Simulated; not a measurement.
# CHBSi (triplet): one geometry, many settings, part 2 of 2

Gaussian basis; the settings change from run to run. Earlier steps stand in the parts before.

## (7) BCCD on UHF/cc-pVDZ

in.yaml

```yaml
crystal:
  periodic: [false, false, false]
  atoms:
    - {symbol: B, position_ang: [0.000000, -0.241563, 1.545580]}
    - {symbol: Si, position_ang: [0.000000, -0.163599, -0.914026]}
    - {symbol: C, position_ang: [0.000000, 0.684873, 0.541816]}
    - {symbol: H, position_ang: [0.000000, -1.011482, 2.434693]}
basis:
  gaussian: {orbitals: cc-pVDZ}
magnetization: {spin_polarized: true, initial_magnetization: 2}
correlation: {method: bccd, electrons: outside_noble_gas}
```

Command:

```console
> dft run in.yaml --threads 1 --pin off --events-out ev --progress --plain --max-ram 2393MiB
```

What it wrote, cut to the lines that bear on the results:

```text
Functional definition: HF
  name "HF"
  cite "Fock, Z. Phys. 61, 126 (1930) doi:10.1007/BF01340294"
  parent pbe
[...]
493 factors; integrals over basis functions are off by at most 9.4e-4 eV
[...]
mean field -9574.80430365 eV, -351.8675681238 hartree, gradient 2.1e-6 eV, S^2 2.025919; 23 other end points of the search recorded, 0 dependent functions left out
determinant -9574.80430365 eV, -351.8675681238 hartree, with singles and doubles -9582.16101281 eV, -352.1379221988 hartree
determinant -9574.71250825 eV, -351.8641947050 hartree, with singles and doubles -9582.41258867 eV, -352.1471674410 hartree
determinant -9574.66707551 eV, -351.8625250826 hartree, with singles and doubles -9582.10462530 eV, -352.1358499961 hartree
determinant -9574.34782611 eV, -351.8507928836 hartree, with singles and doubles -9581.63038839 eV, -352.1184221111 hartree
[...]
determinant -9571.37236945 eV, -351.7414468682 hartree, with singles and doubles -9578.37810233 eV, -351.9989028028 hartree
determinant -9574.80430365 eV, -351.8675681238 hartree, with singles and doubles -9582.16131102 eV, -352.1379331579 hartree
determinant -9574.71250825 eV, -351.8641947050 hartree, with singles and doubles -9582.44867583 eV, -352.1484936199 hartree
determinant -9574.66707551 eV, -351.8625250826 hartree, with singles and doubles -9582.23384447 eV, -352.1405987128 hartree
7 core orbitals not correlated: weight in the atoms' cores, before any rotation towards them, 1.000 or more for the frozen orbitals, at most 0.000 for the correlated occupied ones
reference -9574.71250825 eV, -351.8641947050 hartree; 7, 5 occupied and 37, 39 virtual orbitals, 493 factors
second order -6.59800210 eV of doubles, -0.00000000 eV of singles
cycle   1  -7.69120184 eV  change    4.5e-2 eV  update   5.1e-2
[...]
cycle  18  -7.70126537 eV  change   -2.2e-6 eV  update   2.9e-6
Total energy: -9582.41377362 eV, -352.1472109872 hartree
```

Wall time 18 s (1 thread of Arm Neoverse V2, shared host).

From the report: ⟨S²⟩ of the determinant 2.172 (pure triplet: 2.00); correlation -7.7013 eV; largest double amplitude 0.06.

## (8) BCCD(T) on UHF/6-31G*

Changes to in.yaml since step 7:

```diff
@@ -8,4 +8,4 @@
 basis:
-  gaussian: {orbitals: cc-pVDZ}
+  gaussian: {orbitals: "6-31G*"}
 magnetization: {spin_polarized: true, initial_magnetization: 2}
-correlation: {method: bccd, electrons: outside_noble_gas}
+correlation: {method: bccd_t, electrons: outside_noble_gas}
```

The command is unchanged.

What it wrote, cut to the lines that bear on the results:

```text
Functional definition: HF
  name "HF"
  cite "Fock, Z. Phys. 61, 126 (1930) doi:10.1007/BF01340294"
  parent pbe
[...]
481 factors; integrals over basis functions are off by at most 9.5e-4 eV
[...]
mean field -9574.20683673 eV, -351.8456116195 hartree, gradient 4.0e-6 eV, S^2 2.020269; 23 other end points of the search recorded, 0 dependent functions left out
determinant -9574.20683673 eV, -351.8456116195 hartree, with singles and doubles -9581.36856262 eV, -352.1088001912 hartree
determinant -9574.09477346 eV, -351.8414933703 hartree, with singles and doubles -9581.28445019 eV, -352.1057091167 hartree
determinant -9574.06052262 eV, -351.8402346751 hartree, with singles and doubles -9581.53215039 eV, -352.1148119312 hartree
determinant -9573.76725130 eV, -351.8294571528 hartree, with singles and doubles -9580.83430126 eV, -352.0891664487 hartree
[...]
determinant -9574.20683673 eV, -351.8456116195 hartree, with singles and doubles -9581.36898303 eV, -352.1088156413 hartree
determinant -9574.09477346 eV, -351.8414933703 hartree, with singles and doubles -9581.40125617 eV, -352.1100016572 hartree
determinant -9574.06052262 eV, -351.8402346751 hartree, with singles and doubles -9581.58642682 eV, -352.1168065529 hartree
7 core orbitals not correlated: weight in the atoms' cores, before any rotation towards them, 1.000 or more for the frozen orbitals, at most 0.000 for the correlated occupied ones
reference -9574.06052262 eV, -351.8402346751 hartree; 7, 5 occupied and 37, 39 virtual orbitals, 481 factors
second order -6.39115299 eV of doubles, -0.00000000 eV of singles
cycle   1  -7.48416069 eV  change    4.2e-2 eV  update   6.2e-2
[...]
cycle  18  -7.48566202 eV  change   -6.8e-6 eV  update   4.0e-6
perturbative correction -0.48580551 eV, -0.0178530231 hartree
Total energy: -9582.03199016 eV, -352.1331807037 hartree
```

Wall time 18 s (1 thread of Arm Neoverse V2, shared host).

From the report: ⟨S²⟩ of the determinant 2.176 (pure triplet: 2.00); correlation -7.9715 eV; largest double amplitude 0.07.

## (9) CCSD on ROHF/cc-pVDZ

Changes to in.yaml since step 8:

```diff
@@ -8,4 +8,6 @@
 basis:
-  gaussian: {orbitals: "6-31G*"}
-magnetization: {spin_polarized: true, initial_magnetization: 2}
-correlation: {method: bccd_t, electrons: outside_noble_gas}
+  gaussian: {orbitals: cc-pVDZ}
+magnetization: {spin_polarized: false, initial_magnetization: 2}
+hamiltonian: {pseudopotentials: {relativity: scalar}}
+correlation: {method: ccsd, electrons: valence}
+scf: {lower_state_search: full}
```

Launched as before.

What it wrote, cut to the lines that bear on the results:

```text
Functional definition: HF
  name "HF"
  cite "Fock, Z. Phys. 61, 126 (1930) doi:10.1007/BF01340294"
  parent pbe
[...]
493 factors; integrals over basis functions are off by at most 9.4e-4 eV
[...]
mean field -9589.96187276 eV, -352.4245985145 hartree, gradient 1.5e-6 eV, S^2 2.000000; 31 other end points of the search recorded, 0 dependent functions left out
[...]
determinant -9589.96187276 eV, -352.4245985145 hartree, with singles and doubles -9597.49470073 eV, -352.7014248363 hartree
determinant -9589.83879460 eV, -352.4200754752 hartree, with singles and doubles -9597.46297421 eV, -352.7002589082 hartree
determinant -9589.79198565 eV, -352.4183552780 hartree, with singles and doubles -9597.75231266 eV, -352.7108919000 hartree
determinant -9589.68598827 eV, -352.4144599464 hartree, with singles and doubles -9597.53176416 eV, -352.7027868923 hartree
[...]
determinant -9589.83879460 eV, -352.4200754752 hartree, with singles and doubles -9597.56670605 eV, -352.7040709830 hartree
determinant -9589.79198565 eV, -352.4183552780 hartree, with singles and doubles -9597.75613841 eV, -352.7110324937 hartree
determinant -9589.68598827 eV, -352.4144599464 hartree, with singles and doubles -9597.53904098 eV, -352.7030543103 hartree
determinant -9589.68535712 eV, -352.4144367519 hartree, with singles and doubles -9597.54477264 eV, -352.7032649448 hartree
7 core orbitals not correlated: weight in the atoms' cores, before any rotation towards them, 1.000 or more for the frozen orbitals, at most 0.000 for the correlated occupied ones
reference -9589.79198565 eV, -352.4183552780 hartree; 7, 5 occupied and 37, 39 virtual orbitals, 493 factors
second order -7.26235998 eV of doubles, -0.07792402 eV of singles
cycle   1  -7.96415054 eV  change    2.2e-6 eV  update   5.3e-6
Total energy: -9597.75613618 eV, -352.7110324119 hartree
Relativity: scalar
```

It took 19 s on 1 thread of Arm Neoverse V2, shared host.

From the report: correlation -7.9642 eV; T1 0.037; largest double amplitude 0.06.

## (10) BCCD(T) on UHF/cc-pVDZ

in.yaml

```yaml
crystal:
  periodic: [false, false, false]
  atoms:
    - {symbol: B, position_ang: [0.000000, -0.241563, 1.545580]}
    - {symbol: Si, position_ang: [0.000000, -0.163599, -0.914026]}
    - {symbol: C, position_ang: [0.000000, 0.684873, 0.541816]}
    - {symbol: H, position_ang: [0.000000, -1.011482, 2.434693]}
basis:
  gaussian: {orbitals: cc-pVDZ}
magnetization: {spin_polarized: true, initial_magnetization: 2}
correlation: {method: bccd_t, electrons: outside_noble_gas, diis_vectors: 4}
```

Same command.

What it wrote, cut to the lines that bear on the results:

```text
Functional definition: HF
  name "HF"
  cite "Fock, Z. Phys. 61, 126 (1930) doi:10.1007/BF01340294"
  parent pbe
[...]
493 factors; integrals over basis functions are off by at most 9.4e-4 eV
[...]
mean field -9574.80430365 eV, -351.8675681238 hartree, gradient 2.1e-6 eV, S^2 2.025919; 23 other end points of the search recorded, 0 dependent functions left out
determinant -9574.80430365 eV, -351.8675681238 hartree, with singles and doubles -9582.16101281 eV, -352.1379221988 hartree
determinant -9574.71250825 eV, -351.8641947050 hartree, with singles and doubles -9582.41258867 eV, -352.1471674410 hartree
determinant -9574.66707551 eV, -351.8625250826 hartree, with singles and doubles -9582.10462530 eV, -352.1358499961 hartree
determinant -9574.34782611 eV, -351.8507928836 hartree, with singles and doubles -9581.63038839 eV, -352.1184221111 hartree
[...]
determinant -9574.80430365 eV, -351.8675681238 hartree, with singles and doubles -9582.16131102 eV, -352.1379331579 hartree
determinant -9574.71250825 eV, -351.8641947050 hartree, with singles and doubles -9582.44867583 eV, -352.1484936199 hartree
determinant -9574.66707551 eV, -351.8625250826 hartree, with singles and doubles -9582.23384447 eV, -352.1405987128 hartree
7 core orbitals not correlated: weight in the atoms' cores, before any rotation towards them, 1.000 or more for the frozen orbitals, at most 0.000 for the correlated occupied ones
reference -9574.71250825 eV, -351.8641947050 hartree; 7, 5 occupied and 37, 39 virtual orbitals, 493 factors
second order -6.59800210 eV of doubles, -0.00000000 eV of singles
cycle   1  -7.69120184 eV  change    4.5e-2 eV  update   5.1e-2
[...]
cycle  22  -7.70127340 eV  change   -2.0e-7 eV  update   6.6e-6
perturbative correction -0.47666701 eV, -0.0175171895 hartree
Total energy: -9582.89044866 eV, -352.1647284718 hartree
```

Wall time 20 s (1 thread of Arm Neoverse V2, shared host).

From the report: ⟨S²⟩ of the determinant 2.172 (pure triplet: 2.00); correlation -8.1779 eV; largest double amplitude 0.06.

## (11) All runs side by side

Where basis and cores are those of an earlier UCCSDT(Q)/cc-pVDZ run (-9582.9741 eV), and the state is the same kind, the miss against it is given.

| level | correlated | functions | energy (eV) | from UCCSDT(Q) (meV) | time |
| --- | --- | --- | --- | --- | --- |
| BCCD on UHF/STO-3G (beside a point charge) | all | 20 | -9465.6492 |  | 2.8 s |
| MP2 on ROHF/cc-pVDZ | outside noble gas | 51 | -9581.1469 |  | 6.5 s |
| MRCISD+Q(10,7)/STO-3G (excited root 3 of an average) | valence | 20 | -9464.3620 |  | 1.7 s |
| CASCI(10,6)/STO-3G (excited root 3 of an average) |  | 20 | -9455.3413 |  | 0.54 s |
| BCCD(T) on ROHF/6-31G | all | 33 | -9578.2945 |  | 12 s |
| BCCD on UHF/cc-pVDZ | outside noble gas | 51 | -9582.4138 | 560.3 | 18 s |
| BCCD(T) on UHF/6-31G* | outside noble gas | 51 | -9582.0320 |  | 18 s |
| CCSD on ROHF/cc-pVDZ (relativity set) | valence | 51 | -9597.7561 |  | 19 s |
| BCCD(T) on UHF/cc-pVDZ | outside noble gas | 51 | -9582.8904 | 83.6 | 20 s |

## (12) Outcome

This closing draws on all 2 parts.

| quantity | value |
| --- | --- |
| runs | 9 |
| quickest | CASCI(10,6)/STO-3G (excited root 3 of an average), 0.54 s |
| slowest | BCCD(T) on UHF/cc-pVDZ, 20 s |

In words: Total energies in different bases, with other cores or another treatment of relativity can't be set against each other. BCCD(T) on UHF/cc-pVDZ took 36 times as long as CASCI(10,6)/STO-3G (excited root 3 of an average); the jobs differ in more than the method. Among the correlated runs with a miss given, it spans +84 to +560 meV.
